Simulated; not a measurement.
# PS₂ (doublet): wave-function methods side by side at distance S1–P2 = 2.632 Å, cc-pVDZ, part 2 of 2

Gaussian basis; cc-pVDZ, core rule «outside noble gas», up to 15 orbitals frozen.

## 8. CCSDT(Q) on UHF

Input file in.yaml:

```yaml
crystal:
  periodic: [false, false, false]
  atoms:
    - {symbol: S, position_ang: [0.000000, -0.441878, 2.187860]}
    - {symbol: P, position_ang: [0.000000, 0.615247, -0.222516]}
    - {symbol: S, position_ang: [0.000000, -0.152431, -1.972918]}
basis:
  gaussian: {orbitals: cc-pVDZ}
magnetization: {spin_polarized: true, initial_magnetization: 1}
correlation: {method: ccsdt_q, electrons: outside_noble_gas}
```

The run is started by

```sh
dft run in.yaml --threads 1 --pin off --events-out ev --progress --plain --max-ram 2393MiB
```

What it wrote, cut to the lines that bear on the results:

```text
Functional definition: HF
  name "HF"
  cite "Fock, Z. Phys. 61, 126 (1930) doi:10.1007/BF01340294"
  parent pbe
[...]
1026 factors; integrals over basis functions are off by at most 1.4e-7 eV
[...]
mean field -30905.51112473 eV, -1135.7565853259 hartree, gradient 8.3e-6 eV, S^2 1.535847; 40 other end points of the search recorded, 0 dependent functions left out
determinant -30905.51112473 eV, -1135.7565853259 hartree, with singles and doubles -30915.73530086 eV, -1136.1323168686 hartree
determinant -30905.50209019 eV, -1135.7562533126 hartree, with singles and doubles -30915.74098271 eV, -1136.1325256726 hartree
determinant -30905.45321571 eV, -1135.7544572088 hartree, with singles and doubles -30915.55943798 eV, -1136.1258540268 hartree
determinant -30905.26391150 eV, -1135.7475004072 hartree, with singles and doubles -30915.04470318 eV, -1136.1069378718 hartree
[...]
determinant -30905.21590216 eV, -1135.7457360966 hartree, with singles and doubles -30915.70649890 eV, -1136.1312584161 hartree
determinant -30905.20535896 eV, -1135.7453486413 hartree, with singles and doubles -30915.71126999 eV, -1136.1314337503 hartree
determinant -30904.99499900 eV, -1135.7376180553 hartree, with singles and doubles -30915.58562401 eV, -1136.1268163460 hartree
15 core orbitals not correlated: weight in the atoms' cores, before any rotation towards them, 1.000 or more for the frozen orbitals, at most 0.000 for the correlated occupied ones
reference -30905.50209019 eV, -1135.7562533126 hartree; 9, 8 occupied and 30, 31 virtual orbitals, 1026 factors
second order -8.79163342 eV of doubles, -0.00000000 eV of singles
cycle   1  -9.46968095 eV  change   -6.8e-1 eV  update   1.4e-1
[...]
cycle  37  -10.93889567 eV  change   -5.1e-7 eV  update   9.6e-7
perturbative correction -0.10283702 eV, -0.0037791910 hartree
Total energy: -30916.54382288 eV, -1136.1620295046 hartree
```

It took 3.4 min on 1 thread of Arm Neoverse V1, shared host; peak memory 0.83 GiB.

From the report: ⟨S²⟩ of the determinant 1.469 (pure doublet: 0.75); correlation -11.0417 eV; T1 0.087; largest double amplitude 0.17. The determinant is far from a pure spin state, so its energy mixes those of several spin states (harmless only where they are near-degenerate, as at dissociation).

## 9. CASSCF and MRCISD+Q, 3 electrons in 3 orbitals

Changes to in.yaml since step 8:

```diff
@@ -8,3 +8,3 @@
   gaussian: {orbitals: cc-pVDZ}
-magnetization: {spin_polarized: true, initial_magnetization: 1}
-correlation: {method: ccsdt_q, electrons: outside_noble_gas}
+magnetization: {spin_polarized: false, initial_magnetization: 1}
+correlation: {method: fic_mrcisd_q, electrons: outside_noble_gas, active_space: {window: {electrons: 3, orbitals: 3}}}
```

Same command.

What it wrote, cut to the lines that bear on the results:

```text
Functional definition: HF
  name "HF"
  cite "Fock, Z. Phys. 61, 126 (1930) doi:10.1007/BF01340294"
  parent pbe
[...]
580 factors; integrals over basis functions are off by at most 8.5e-4 eV
[...]
mean field -30905.06981534 eV, -1135.7403675050 hartree, gradient 1.8e-6 eV, S^2 0.750000; 14 other end points of the search recorded, 0 dependent functions left out
reference -30905.06981534 eV, -1135.7403675050 hartree; 24, 23 occupied and 30, 31 virtual orbitals, 580 factors
state -30905.83548574 eV, -1135.7685053731 hartree
contracted CI cycle   1: correlation 0.00000000 eV, 0.0000000000 hartree, residual 2.30e1 eV
contracted CI cycle   2: correlation -8.47361047 eV, -0.3113994413 hartree, residual 3.83e0 eV
contracted CI cycle   3: correlation -8.75458434 eV, -0.3217250406 hartree, residual 9.91e-1 eV
[...]
contracted CI cycle   3: correlation -8.87304981 eV, -0.3260785660 hartree, residual 1.32e0 eV
contracted CI cycle   4: correlation -8.91249757 eV, -0.3275282448 hartree, residual 5.02e-1 eV
contracted CI cycle   5: correlation -8.91967017 eV, -0.3277918327 hartree, residual 2.16e-1 eV
contracted CI cycle   6: correlation -8.92074441 eV, -0.3278313104 hartree, residual 7.47e-2 eV
contracted CI cycle   7: correlation -8.92087220 eV, -0.3278360065 hartree, residual 2.86e-2 eV
contracted CI cycle   8: correlation -8.92089126 eV, -0.3278367068 hartree, residual 1.09e-2 eV
contracted CI cycle   9: correlation -8.92089400 eV, -0.3278368077 hartree, residual 4.18e-3 eV
contracted CI cycle  10: correlation -8.92089443 eV, -0.3278368236 hartree, residual 1.67e-3 eV
state -30905.45387340 eV, -1135.7544813786 hartree; corrected -30915.93500224 eV, -1136.1396557590 hartree
state -30905.83548574 eV, -1135.7685053731 hartree; corrected -30916.06173053 eV, -1136.1443129376 hartree
Total energy: -30916.06173053 eV, -1136.1443129376 hartree
```

Run time: 12 s. Hardware: 1 thread of Arm Neoverse V1, shared host.

From the report: 9 determinants; active occupations 1.85, 1.00, 0.15.

## 10. CASSCF and NEVPT2, 3 electrons in 3 orbitals

Changes to in.yaml since step 9:

```diff
@@ -9,2 +9,2 @@
 magnetization: {spin_polarized: false, initial_magnetization: 1}
-correlation: {method: fic_mrcisd_q, electrons: outside_noble_gas, active_space: {window: {electrons: 3, orbitals: 3}}}
+correlation: {method: sc_nevpt2, electrons: outside_noble_gas, active_space: {window: {electrons: 3, orbitals: 3}}}
```

Launched as before.

What it wrote, cut to the lines that bear on the results:

```text
Functional definition: HF
  name "HF"
  cite "Fock, Z. Phys. 61, 126 (1930) doi:10.1007/BF01340294"
  parent pbe
[...]
580 factors; integrals over basis functions are off by at most 8.5e-4 eV
[...]
mean field -30905.06981534 eV, -1135.7403675050 hartree, gradient 1.8e-6 eV, S^2 0.750000; 14 other end points of the search recorded, 0 dependent functions left out
reference -30905.06981534 eV, -1135.7403675050 hartree; 24, 23 occupied and 30, 31 virtual orbitals, 580 factors
state -30905.83548574 eV, -1135.7685053731 hartree
state -30905.83548574 eV, -1135.7685053731 hartree; corrected -30914.93306274 eV, -1136.1028351615 hartree
state -30905.45387340 eV, -1135.7544813786 hartree
state -30905.45387340 eV, -1135.7544813786 hartree; corrected -30914.46563833 eV, -1136.0856576313 hartree
state -30905.83548574 eV, -1135.7685053731 hartree; corrected -30914.93306274 eV, -1136.1028351615 hartree
Total energy: -30914.93306274 eV, -1136.1028351615 hartree
```

Run time: 11 s. Hardware: 1 thread of Arm Neoverse V1, shared host.

From the report: 9 determinants; active occupations 1.85, 1.00, 0.15.

## 11. CASSCF and MRCISD+Q, 13 electrons in 10 orbitals

Changes to in.yaml since step 10:

```diff
@@ -9,2 +9,2 @@
 magnetization: {spin_polarized: false, initial_magnetization: 1}
-correlation: {method: sc_nevpt2, electrons: outside_noble_gas, active_space: {window: {electrons: 3, orbitals: 3}}}
+correlation: {method: fic_mrcisd_q, electrons: outside_noble_gas, active_space: {window: {electrons: 13, orbitals: 10}, shells: [{species: P, l: s, shell: 3}, {species: P, l: p, shell: 3}, {species: S, l: p, shell: 3}]}}
```

Same command.

What it wrote, cut to the lines that bear on the results:

```text
Functional definition: HF
  name "HF"
  cite "Fock, Z. Phys. 61, 126 (1930) doi:10.1007/BF01340294"
  parent pbe
[...]
1026 factors; integrals over basis functions are off by at most 1.4e-7 eV
[...]
mean field -30905.06991937 eV, -1135.7403713282 hartree, gradient 3.0e-6 eV, S^2 0.750000; 14 other end points of the search recorded, 0 dependent functions left out
reference -30905.06991937 eV, -1135.7403713282 hartree; 24, 23 occupied and 30, 31 virtual orbitals, 1026 factors
state -30907.77151815 eV, -1135.8396532519 hartree
contracted CI cycle   1: correlation 0.00000000 eV, 0.0000000000 hartree, residual 2.16e1 eV
contracted CI cycle   2: correlation -7.38040195 eV, -0.2712247689 hartree, residual 3.80e0 eV
contracted CI cycle   3: correlation -7.62303825 eV, -0.2801414887 hartree, residual 7.57e-1 eV
contracted CI cycle   4: correlation -7.63263732 eV, -0.2804942479 hartree, residual 1.74e-1 eV
contracted CI cycle   5: correlation -7.63313021 eV, -0.2805123613 hartree, residual 4.11e-2 eV
contracted CI cycle   6: correlation -7.63315685 eV, -0.2805133401 hartree, residual 1.05e-2 eV
contracted CI cycle   7: correlation -7.63315848 eV, -0.2805134003 hartree, residual 2.64e-3 eV
contracted CI cycle   8: correlation -7.63315859 eV, -0.2805134043 hartree, residual 6.73e-4 eV
state -30907.77151815 eV, -1135.8396532519 hartree; corrected -30916.41411013 eV, -1136.1572626490 hartree
Total energy: -30916.41411013 eV, -1136.1572626490 hartree
Checks for a lower state left out: starts, orbital_swaps
```

It took 16 s on 1 thread of Arm Neoverse V1, shared host; peak memory 0.57 GiB.

From the report: 12,656 determinants; active occupations 1.99, 1.97, 1.97, 1.96, 1.93, 1.87, 1.01, 0.16, 0.12, 0.03.

## 12. CASSCF and NEVPT2, 13 electrons in 10 orbitals

Input file in.yaml:

```yaml
crystal:
  periodic: [false, false, false]
  atoms:
    - {symbol: S, position_ang: [0.000000, -0.441878, 2.187860]}
    - {symbol: P, position_ang: [0.000000, 0.615247, -0.222516]}
    - {symbol: S, position_ang: [0.000000, -0.152431, -1.972918]}
basis:
  gaussian: {orbitals: cc-pVDZ}
magnetization: {spin_polarized: false, initial_magnetization: 1}
correlation: {method: sc_nevpt2, electrons: outside_noble_gas, active_space: {window: {electrons: 13, orbitals: 10}, shells: [{species: P, l: s, shell: 3}, {species: P, l: p, shell: 3}, {species: S, l: p, shell: 3}]}}
```

The command is unchanged.

What it wrote, cut to the lines that bear on the results:

```text
Functional definition: HF
  name "HF"
  cite "Fock, Z. Phys. 61, 126 (1930) doi:10.1007/BF01340294"
  parent pbe
[...]
1026 factors; integrals over basis functions are off by at most 1.4e-7 eV
[...]
mean field -30905.06991937 eV, -1135.7403713282 hartree, gradient 3.0e-6 eV, S^2 0.750000; 14 other end points of the search recorded, 0 dependent functions left out
reference -30905.06991937 eV, -1135.7403713282 hartree; 24, 23 occupied and 30, 31 virtual orbitals, 1026 factors
state -30907.77151815 eV, -1135.8396532519 hartree
state -30907.77151815 eV, -1135.8396532519 hartree; corrected -30914.92090082 eV, -1136.1023882190 hartree
Total energy: -30914.92090082 eV, -1136.1023882190 hartree
Checks for a lower state left out: starts, orbital_swaps
```

It took 12 s on 1 thread of Arm Neoverse V1, shared host.

From the report: 12,656 determinants; active occupations 1.99, 1.97, 1.97, 1.96, 1.93, 1.87, 1.01, 0.16, 0.12, 0.03.

## 13. Natural occupations

Natural occupations of the CASSCF valence state about the gap (report; correlated orbitals 3 to 10): 1.965, 1.958, 1.927, 1.865, 1.007, 0.163, 0.123, 0.032. The count of effectively unpaired electrons, Σ n²(2 − n)², is 1.24; a single determinant of this spin has 1.

## 14. The ladder

No level here is safe as a reference; RCCSDT(Q) serves as a yardstick only. Rows without a time come out of other runs: HF, MP2 and CCSD of CCSD(T), CCSDT of CCSDT(Q), CASSCF and MRCISD of the multireference runs.

Differences are taken before rounding.

```csv
method,energy from the lowest RHF (kcal/mol),from RCCSDT(Q) (kcal/mol),time
RHF,0.00,+263.94,
UHF,-10.17,+253.77,10 s
RMP2,-225.45,+38.48,
UMP2,-212.71,+51.23,
CISD,-212.49,+51.45,13 s
RCCSD,-246.91,+17.03,
UCCSD,-246.83,+17.11,
RCCSD(T),-260.40,+3.54,37 s
UCCSD(T),-259.00,+4.94,76 s
BCCD(T),-260.41,+3.53,37 s
RCCSDT,-262.12,+1.82,
UCCSDT,-262.23,+1.71,
RCCSDT(Q),-263.94,0,2.6 min
UCCSDT(Q),-264.60,-0.66,3.4 min
CASSCF pair,-17.66,+246.28,
NEVPT2 pair,-227.45,+36.49,11 s
MRCISD pair,-220.04,+43.90,
MRCISD+Q pair,-253.48,+10.46,12 s
CASSCF valence,-62.30,+201.64,
NEVPT2 valence,-227.17,+36.77,12 s
MRCISD valence,-238.33,+25.61,
MRCISD+Q valence,-261.61,+2.33,16 s
```

Among the levels timed on like hardware and quicker than the yardstick, those that no quicker one beats, quickest first: UHF (10 s, +253.77 kcal/mol); NEVPT2 pair (11 s, +36.49 kcal/mol); MRCISD+Q pair (12 s, +10.46 kcal/mol); MRCISD+Q valence (16 s, +2.33 kcal/mol).

## 15. Results

This closing draws on all 2 parts.

| quantity | value |
| --- | --- |
| RCCSDT(Q) below the RHF energy | -11.4455 eV |
| RMP2 from RCCSDT(Q) | +38.48 kcal/mol |
| UMP2 from RCCSDT(Q) | +51.23 kcal/mol |
| RCCSD from RCCSDT(Q) | +17.03 kcal/mol |
| RCCSD(T) from RCCSDT(Q) | +3.54 kcal/mol |
| UCCSD(T) from RCCSDT(Q) | +4.94 kcal/mol |
| UCCSDT(Q) from RCCSDT(Q) | -0.66 kcal/mol |
| NEVPT2 pair from RCCSDT(Q) | +36.49 kcal/mol |
| MRCISD+Q pair from RCCSDT(Q) | +10.46 kcal/mol |
| NEVPT2 valence from RCCSDT(Q) | +36.77 kcal/mol |
| T1 diagnostic | 0.035 |
| effectively unpaired electrons | 1.24 |

In words: RCCSD(T) lands +3.54 kcal/mol from the yardstick (1.3 % of the correlation energy). CCSD(T) misses by +3.54 kcal/mol on the restricted determinant and by +4.94 kcal/mol on the unrestricted one; the two need not hold the same state or core. The occupations show some static correlation. Coupled cluster took another determinant than the lowest Hartree-Fock one. Warnings: spin contamination; coupled cluster took another determinant than the lowest.
